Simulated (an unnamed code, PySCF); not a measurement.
Cohesive energy of some alkali halides

Method: Hartree–Fock (unnamed code, PySCF; the runs differ in potentials, basis or settings). References are measured values corrected to a static lattice or taken at low temperature (these still hold zero-point motion).

Values in eV/atom.

```csv
solid,reference,Hartree–Fock,error (eV/atom)
rock-salt KCl,3.37,2.64,-0.73
rock-salt LiF,4.46,3.38,-1.08
rock-salt LiCl,3.59,2.77,-0.82
rock-salt NaCl,3.34,2.60,-0.74
rock-salt KF,3.85,2.69,-1.16
rock-salt NaF,3.97,2.90,-1.07
```

Over these 6 solids the mean error is -0.93 eV/atom, the mean absolute error 0.93 eV/atom (median 0.95 eV/atom), and the worst case rock-salt KF at -1.16 eV/atom; the value is below the reference in 6 of 6 cases.

All these references are brought to a static lattice.

Differences are worked out from the printed values.

Free atoms are spin-polarised, in the lowest state found; at levels without +SOC their spin–orbit coupling is left out. The solid named is at each level's own relaxed cell; a reference phase can be a single point on another level's cell. The unnamed code's density-functional and Hartree–Fock values are scalar-relativistic unless marked +SOC, with PAW data made under PBE.

Not in this set, of the alkali halides with a reference value in our tables and a result at some level: 7 for no value at Hartree–Fock (not run, a failed fit, an unstable or unbound cell, or a value held back for tests); 2 for sources at odds (rock-salt KI, rock-salt NaI). These can be a level's worst cases. At least 5 more with a reference value are held back for tests. Layered and molecular crystals are counted apart.

References as tabulated in Mejia-Rodriguez and Trickey (2018), arXiv:1807.09216; Doll and Stoll (1997), arXiv:cond-mat/9707218.
